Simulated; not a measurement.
**O₂ (triplet): correlated methods under varied settings at distance O1–O2 = 1.098 Å**

Aim: run O₂ (triplet) at one geometry under a spread of methods and options, and see what each costs and gives.

Computed with an electronic-structure code, Gaussian basis. Level: the settings change from run to run.

24 further runs of the same task are left out: 4 for a known fault of the program, 18 that didn't finish, 2 set aside as unsound or not needed.

### Step 1. The geometry

The geometry derives from a PBE0/def2-TZVP stationary point (not a proven minimum). One bond is set to the value named and the two fragments are kept rigid.

2 atoms, charge 0, spin multiplicity 3.

Atoms are counted from 1 here; the program's logs count them from 0.

Bond lengths: O1–O2 1.098 Å.

### Step 2. BCCD on UHF/def2-mTZVP

File in.yaml:

```yaml
crystal:
  periodic: [false, false, false]
  atoms:
    - {symbol: O, position_ang: [0.000000, 0.000000, 0.000000]}
    - {symbol: O, position_ang: [0.000000, 0.000000, 1.098000]}
basis:
  gaussian: {orbitals: def2-mTZVP, point_charges: [{charge: -0.50, position_ang: [3.085, 0.514, -0.371]}]}
magnetization: {spin_polarized: true, initial_magnetization: 2}
correlation: {method: bccd, electrons: valence}
scf: {lower_state_search: off}
output: {forces: true}
```

Command:

```console
dft run in.yaml --threads 1 --pin off --events-out ev --progress --plain --max-ram 2393MiB
```

Output:

```text
Functional definition: HF
  name "HF"
  cite "Fock, Z. Phys. 61, 126 (1930) doi:10.1007/BF01340294"
  parent pbe
  exchange = exact_x
  correlation = 0
these checks for a lower state are left out or cut short: starts, cluster_reference, orbital_swaps, neighbouring_geometries, increment
424 factors; integrals over basis functions are off by at most 4.1e-4 eV
mean field evaluation 1: about -4071.8878 eV, gradient 1.3e1 eV
mean field evaluation 2: about -4071.8953 eV, gradient 1.3e1 eV
mean field evaluation 4: about -4072.6054 eV, gradient 1.3e0 eV
mean field evaluation 8: about -4072.6168 eV, gradient 2.4e-4 eV
mean field -4072.61682017 eV, -149.6659076222 hartree, gradient 2.6e-6 eV, S^2 2.034293; 0 other end points of the search recorded, 0 dependent functions left out
2 core orbitals not correlated: weight in the atoms' cores, before any rotation towards them, 1.000 or more for the frozen orbitals, at most 0.000 for the correlated occupied ones
reference -4072.61682017 eV, -149.6659076222 hartree; 7, 5 occupied and 39, 41 virtual orbitals, 424 factors
second order -9.30883292 eV of doubles, -0.00000000 eV of singles
cycle   1  -9.21264130 eV  change    9.6e-2 eV  update   6.3e-2
cycle   2  -9.46712875 eV  change   -2.5e-1 eV  update   1.9e-2
cycle   3  -9.48850818 eV  change   -2.1e-2 eV  update   8.8e-3
cycle   4  -9.48327872 eV  change    5.2e-3 eV  update   1.9e-3
cycle   5  -9.48231332 eV  change    9.7e-4 eV  update   6.1e-4
cycle   6  -9.48241933 eV  change   -1.1e-4 eV  update   1.9e-4
cycle   7  -9.48254611 eV  change   -1.3e-4 eV  update   7.5e-5
cycle   8  -9.48254807 eV  change   -2.0e-6 eV  update   2.6e-5
cycle   9  -9.48255280 eV  change   -4.7e-6 eV  update   1.1e-5
cycle  10  -9.48254640 eV  change    6.4e-6 eV  update   4.3e-6
cycle  11  -9.48255000 eV  change   -3.6e-6 eV  update   1.6e-6
the calculation of the forces begins
Total energy: -4082.09937016 eV, -150.0143849072 hartree
Atom 0 at     0.000000     0.000000     0.000000 Å, force    -0.003923    -0.000654   -14.490060 eV/Å
Atom 1 at     0.000000     0.000000     1.098000 Å, force     0.035987     0.005996    14.473396 eV/Å
Dipole moment:     0.045698     0.007614    -0.023777 e Å
Checks for a lower state left out: starts, cluster_reference, orbital_swaps, neighbouring_geometries, increment
```

It took 4.4 s on 1 thread of Arm Neoverse V1, shared host.

From the report: ⟨S²⟩ of the determinant 2.034 (pure triplet: 2.00); correlation -9.4825 eV; largest double amplitude 0.07.

### Step 3. CASSCF(6,6)/6-31G

File in.yaml:

```yaml
crystal:
  periodic: [false, false, false]
  atoms:
    - {symbol: O, position_ang: [0.000000, 0.000000, 0.000000]}
    - {symbol: O, position_ang: [0.000000, 0.000000, 1.098000]}
basis:
  gaussian: {orbitals: 6-31G}
magnetization: {spin_polarized: false, initial_magnetization: 2}
correlation: {active_space: {window: {electrons: 6, orbitals: 6}}}
output: {forces: true}
```

Launched as before.

Output:

```text
Functional definition: HF
  name "HF"
  cite "Fock, Z. Phys. 61, 126 (1930) doi:10.1007/BF01340294"
  parent pbe
  exchange = exact_x
  correlation = 0
155 factors; integrals over basis functions are off by at most 9.5e-5 eV
mean field evaluation 1: about -4067.8829 eV, gradient 1.3e1 eV
mean field evaluation 2: about -4067.9287 eV, gradient 1.3e1 eV
mean field evaluation 4: about -4068.3868 eV, gradient 7.8e-1 eV
mean field evaluation 8: about -4068.3876 eV, gradient 2.4e-4 eV
mean field -4068.38756593 eV, -149.5104853958 hartree, gradient 2.9e-6 eV, S^2 2.000000; 0 other end points of the search recorded, 0 dependent functions left out
reference -4068.38756593 eV, -149.5104853958 hartree; 9, 7 occupied and 9, 11 virtual orbitals, 155 factors
state -4070.09725402 eV, -149.5733152741 hartree
the calculation of the forces begins
Total energy: -4070.09725402 eV, -149.5733152741 hartree
Atom 0 at     0.000000     0.000000     0.000000 Å, force    -0.000000     0.000000   -16.354122 eV/Å
Atom 1 at     0.000000     0.000000     1.098000 Å, force     0.000000    -0.000000    16.354122 eV/Å
Dipole moment:    -0.000000     0.000000     0.000000 e Å
```

Wall time 0.52 s (1 thread of Arm Neoverse V1, shared host).

From the report: 400 determinants; active occupations 1.98, 1.98, 1.01, 1.00, 0.03, 0.01.

### Step 4. MP2 on UHF/6-31G

File in.yaml:

```yaml
crystal:
  periodic: [false, false, false]
  atoms:
    - {symbol: O, position_ang: [0.000000, 0.000000, 0.000000]}
    - {symbol: O, position_ang: [0.000000, 0.000000, 1.098000]}
basis:
  gaussian: {orbitals: 6-31G, point_charges: [{charge: 0.50, position_ang: [2.678, -0.338, 0.437]}]}
magnetization: {spin_polarized: true, initial_magnetization: 2}
correlation: {method: mp2, electrons: all}
```

Launched as before.

Output:

```text
Functional definition: HF
  name "HF"
  cite "Fock, Z. Phys. 61, 126 (1930) doi:10.1007/BF01340294"
  parent pbe
  exchange = exact_x
  correlation = 0
155 factors; integrals over basis functions are off by at most 9.5e-5 eV
mean field evaluation 1: about -4068.1557 eV, gradient 1.0e1 eV
mean field evaluation 2: about -4068.2034 eV, gradient 1.0e1 eV
mean field evaluation 4: about -4068.7403 eV, gradient 1.0e0 eV
mean field evaluation 8: about -4068.7481 eV, gradient 5.0e-5 eV
mean field -4068.74813166 eV, -149.5237359418 hartree, gradient 1.6e-6 eV, S^2 2.027623; 0 other end points of the search recorded, 0 dependent functions left out
reference -4068.74813166 eV, -149.5237359418 hartree; 9, 7 occupied and 9, 11 virtual orbitals, 155 factors
second order -5.74544378 eV of doubles, -0.00000000 eV of singles
Total energy: -4074.49357543 eV, -149.7348771061 hartree
```

Run time: 0.09 s. Hardware: 1 thread of Arm Neoverse V1, shared host.

From the report: ⟨S²⟩ of the determinant 2.028 (pure triplet: 2.00).

### Step 5. CCSDT(Q) on ROHF/STO-3G

File in.yaml:

```yaml
crystal:
  periodic: [false, false, false]
  atoms:
    - {symbol: O, position_ang: [0.000000, 0.000000, 0.000000]}
    - {symbol: O, position_ang: [0.000000, 0.000000, 1.098000]}
basis:
  gaussian: {orbitals: STO-3G}
magnetization: {spin_polarized: false, initial_magnetization: 2}
correlation: {method: ccsdt_q, electrons: valence}
output: {forces: true}
```

Launched as before.

Output:

```text
Functional definition: HF
  name "HF"
  cite "Fock, Z. Phys. 61, 126 (1930) doi:10.1007/BF01340294"
  parent pbe
  exchange = exact_x
  correlation = 0
149 factors; integrals over basis functions are off by at most 5.5e-8 eV
mean field evaluation 1: about -4015.8700 eV, gradient 7.5e0 eV
mean field evaluation 2: about -4015.9847 eV, gradient 7.6e0 eV
mean field evaluation 4: about -4016.1090 eV, gradient 1.7e-1 eV
mean field evaluation 8: about -4016.1089 eV, gradient 1.2e-5 eV
mean field evaluation 16: about -4016.1089 eV, gradient 3.2e-4 eV
mean field -4016.10891547 eV, -147.5892804271 hartree, gradient 5.3e-7 eV, S^2 2.000000; 1 other end points of the search recorded, 0 dependent functions left out
2 core orbitals not correlated: weight in the atoms' cores, before any rotation towards them, 1.000 or more for the frozen orbitals, at most 0.000 for the correlated occupied ones
reference -4016.10891547 eV, -147.5892804271 hartree; 7, 5 occupied and 1, 3 virtual orbitals, 149 factors
second order -1.92650712 eV of doubles, -0.03443272 eV of singles
cycle   1  -2.22674540 eV  change   -2.7e-1 eV  update   3.3e-2
cycle   2  -2.30871631 eV  change   -8.2e-2 eV  update   1.1e-2
cycle   3  -2.31509363 eV  change   -6.4e-3 eV  update   2.8e-3
cycle   4  -2.31524755 eV  change   -1.5e-4 eV  update   6.4e-4
cycle   5  -2.31513746 eV  change    1.1e-4 eV  update   1.2e-4
cycle   6  -2.31516484 eV  change   -2.7e-5 eV  update   3.4e-5
cycle   7  -2.31515911 eV  change    5.7e-6 eV  update   9.6e-6
cycle   8  -2.31515747 eV  change    1.6e-6 eV  update   3.3e-6
cycle   9  -2.31515807 eV  change   -6.0e-7 eV  update   4.8e-7
perturbative correction -0.00792778 eV, -0.0002913407 hartree
the calculation of the forces begins
Total energy: -4018.43200132 eV, -147.6746522576 hartree
Atom 0 at     0.000000     0.000000     0.000000 Å, force     0.000000    -0.000000   -28.157789 eV/Å
Atom 1 at     0.000000     0.000000     1.098000 Å, force     0.000000     0.000000    28.157789 eV/Å
Dipole moment:     0.000000     0.000000     0.000000 e Å
```

Run time: 2.7 s. Hardware: 1 thread of Arm Neoverse V1, shared host.

From the report: correlation -2.3231 eV; T1 0.008; largest double amplitude 0.14.

### Step 6. HF/6-31G*

File in.yaml:

```yaml
crystal:
  periodic: [false, false, false]
  atoms:
    - {symbol: O, position_ang: [0.000000, 0.000000, 0.000000]}
    - {symbol: O, position_ang: [0.000000, 0.000000, 1.098000]}
basis:
  gaussian: {orbitals: "6-31G*"}
magnetization: {spin_polarized: true, initial_magnetization: 2}
hamiltonian: {xc: hf}
accuracy: high
output: {forces: true, orbitals: {seedname: orbitals}}
```

Launched as before.

Output:

```text
Functional definition: HF
  name "HF"
  cite "Fock, Z. Phys. 61, 126 (1930) doi:10.1007/BF01340294"
  parent pbe
  exchange = exact_x
  correlation = 0
490 factors; integrals over basis functions are off by at most 2.2e-9 eV
mean field evaluation 1: about -4070.2718 eV, gradient 1.3e1 eV
mean field evaluation 2: about -4070.2808 eV, gradient 1.3e1 eV
mean field evaluation 4: about -4070.9652 eV, gradient 1.1e0 eV
mean field evaluation 8: about -4070.9742 eV, gradient 6.0e-4 eV
mean field -4070.97418730 eV, -149.6055419779 hartree, gradient 1.3e-8 eV, S^2 2.028189; 0 other end points of the search recorded, 0 dependent functions left out
the calculation of the forces begins
reference -4070.97418730 eV, -149.6055419779 hartree; 9, 7 occupied and 21, 23 virtual orbitals, 490 factors
Total energy: -4070.97418730 eV, -149.6055419779 hartree
Atom 0 at     0.000000     0.000000     0.000000 Å, force     0.000000     0.000000   -10.469034 eV/Å
Atom 1 at     0.000000     0.000000     1.098000 Å, force    -0.000000    -0.000000    10.469034 eV/Å
Dipole moment:     0.000000     0.000000     0.000000 e Å
```

It took 0.24 s on 1 thread of Arm Neoverse V1, shared host.

From the report: ⟨S²⟩ of the determinant 2.028 (pure triplet: 2.00).

### Step 7. CCSD(T)/6-31G

File in.yaml:

```yaml
crystal:
  periodic: [false, false, false]
  atoms:
    - {symbol: O, position_ang: [0.000000, 0.000000, 0.000000]}
    - {symbol: O, position_ang: [0.000000, 0.000000, 1.098000]}
basis:
  gaussian: {orbitals: 6-31G}
magnetization: {spin_polarized: true, initial_magnetization: 2}
hamiltonian: {xc: {name: PBE0}}
correlation: {method: ccsd_t, electrons: valence, diis_vectors: 1}
scf: {lower_state_search: off}
```

Same command.

Output:

```text
Functional definition: PBE0
  name "PBE0"
  cite "Adamo & Barone, J. Chem. Phys. 110, 6158 (1999) doi:10.1063/1.478522"
  cite "Perdew, Burke & Ernzerhof, Phys. Rev. Lett. 77, 3865 (1996) doi:10.1103/PhysRevLett.77.3865"
  parent pbe
  parameter a = 0.25
  parameter kappa = 0.804
  parameter beta = 0.06672455060314922
  exchange = (1 - a)*pbe_x(kappa = kappa, mu = beta*pi^2/3) + a*exact_x
  correlation = pbe_c(beta = beta)
these checks for a lower state are left out or cut short: stability, starts, cluster_reference, orbital_swaps, neighbouring_geometries, increment
155 factors; integrals over basis functions are off by at most 9.5e-5 eV
mean field evaluation 1: about -4083.4853 eV, gradient 8.8e0 eV
mean field evaluation 2: about -4083.4851 eV, gradient 8.8e0 eV
mean field evaluation 4: about -4083.8148 eV, gradient 8.5e-1 eV
mean field evaluation 8: about -4083.8154 eV, gradient 7.1e-4 eV
mean field evaluation 16: about -4083.8154 eV, gradient 5.8e-7 eV
mean field -4083.81539664 eV, -150.0774477170 hartree, gradient 5.8e-7 eV, S^2 2.005889; 0 other end points of the search recorded, 0 dependent functions left out
2 core orbitals not correlated: weight in the atoms' cores, before any rotation towards them, 1.000 or more for the frozen orbitals, at most 0.000 for the correlated occupied ones
reference -4068.60605991 eV, -149.5185149015 hartree; 7, 5 occupied and 9, 11 virtual orbitals, 155 factors
second order -5.97463636 eV of doubles, -0.12675398 eV of singles
cycle   1  -5.73519112 eV  change    3.6e-1 eV  update   4.9e-2
cycle   2  -5.89520542 eV  change   -1.6e-1 eV  update   1.3e-2
cycle   3  -5.91103072 eV  change   -1.6e-2 eV  update   5.2e-3
cycle   4  -5.92892184 eV  change   -1.8e-2 eV  update   1.8e-3
cycle   5  -5.92727130 eV  change    1.7e-3 eV  update   4.5e-4
cycle   6  -5.92794702 eV  change   -6.8e-4 eV  update   1.5e-4
cycle   7  -5.92769832 eV  change    2.5e-4 eV  update   5.1e-5
cycle   8  -5.92777583 eV  change   -7.8e-5 eV  update   1.6e-5
cycle   9  -5.92775287 eV  change    2.3e-5 eV  update   4.7e-6
cycle  10  -5.92776074 eV  change   -7.9e-6 eV  update   1.6e-6
perturbative correction -0.11880792 eV, -0.0043661106 hartree
Total energy: -4074.65262858 eV, -149.7407222015 hartree
Checks for a lower state left out: stability, starts, cluster_reference, orbital_swaps, neighbouring_geometries, increment
```

It took 0.45 s on 1 thread of Arm Neoverse V1, shared host.

From the report: ⟨S²⟩ of the determinant 2.006 (pure triplet: 2.00); correlation -6.0466 eV; T1 0.006; largest double amplitude 0.10. The orbitals are Kohn-Sham ones, so correlation energy and T1 don't compare with those on Hartree-Fock orbitals.

### Step 8. All runs side by side

Where basis and cores are those of an earlier FCI/6-31G run (-4074.7058 eV), and the state is the same kind, the miss against it is given.

| level | correlated | functions | energy (eV) | from FCI (meV) | time |
| --- | --- | --- | --- | --- | --- |
| BCCD on UHF/def2-mTZVP (beside a point charge) | valence | 48 | -4082.0994 |  | 4.4 s |
| CASSCF(6,6)/6-31G |  | 18 | -4070.0973 | 4608.5 | 0.52 s |
| MP2 on UHF/6-31G (beside a point charge) | all | 18 | -4074.4936 |  | 0.09 s |
| CCSDT(Q) on ROHF/STO-3G | valence | 10 | -4018.4320 |  | 2.7 s |
| HF/6-31G* |  | 30 | -4070.9742 |  | 0.24 s |
| CCSD(T)/6-31G (on PBE0 orbitals) | valence | 18 | -4074.6526 | 53.2 | 0.45 s |

### Step 9. Summary of results

| quantity | value |
| --- | --- |
| runs | 6 |
| quickest | MP2 on UHF/6-31G (beside a point charge), 0.09 s |
| slowest | BCCD on UHF/def2-mTZVP (beside a point charge), 4.4 s |

What this shows: Total energies in different bases, with other cores or another treatment of relativity can't be set against each other. BCCD on UHF/def2-mTZVP (beside a point charge) took 49 times as long as MP2 on UHF/6-31G (beside a point charge); the jobs differ in more than the method. Hartree-Fock, CASSCF and CASCI lack dynamic correlation by design. Cores frozen from Kohn-Sham orbitals shift the total energy.
